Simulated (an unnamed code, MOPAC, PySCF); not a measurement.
# Ladder of methods for the equilibrium lattice constant a of rock-salt LiH

Reference value: 3.979 Å (measured, static lattice: zero-point anharmonic expansion removed; as tabulated in Mejia-Rodriguez and Trickey (2018), arXiv:1807.09216).

```
level (code)                                value (Å)
---------------------------------------  ------------
PM3 semi-empirical Hartree-Fock (MOPAC)         4.379
PBE (unnamed code)                                    4.006
B3LYP (VWN-RPA form) (unnamed code)                   4.001
MP2 (PySCF)                              4.009 ± 0.02
CCSD(T) (PySCF)                                   ___
```

The MP2 and CCSD(T) runs leave the Li 1s shell out of the correlation; the ± does not cover what this moves.

Question: Some entries are withheld; supply them.

Answer: 
- CCSD(T) (PySCF), value (Å): 4.024 ± 0.02

Errors against the reference: PM3 semi-empirical Hartree-Fock (MOPAC) +10.1 %, PBE +0.68 %, B3LYP (VWN-RPA form) +0.55 %, MP2 +0.75 %, CCSD(T) +1.13 %.

Closest of the ranked levels by central value: B3LYP (VWN-RPA form) (+0.55 %), though the bar on MP2 is too wide to rank it against B3LYP and PBE. Among them PM3 semi-empirical Hartree-Fock (MOPAC) (+10.1 %) misses by most. Within 1 % by central value: PBE, B3LYP (VWN-RPA form), MP2. All 5 levels lie above the reference.

Published values of wave-function and many-body methods: 4.061 ± 0.001 Å (published DMC value, zero-point energy included (PBE phonons), all-electron; Binnie et al. (2010), arXiv:1007.3687).

A ± on a computed value is a rough bar: the spread of its extrapolation, a floor set from checks against published values, or a statistical error. With Li 1s uncorrelated, the errors of MP2 and CCSD(T) here are those of frozen-core runs, not of the full methods. PM3 semi-empirical Hartree-Fock (MOPAC): the method was fitted mainly to molecules. PM3 semi-empirical Hartree-Fock (MOPAC): the run uses a supercell at the zone centre in place of a k mesh. Cutoffs and k meshes differ between the levels. The unnamed code's density-functional and Hartree–Fock values are scalar-relativistic unless marked +SOC, with PAW data made under PBE.

Differences are worked out from the printed values.

The unnamed code is an electronic-structure program.
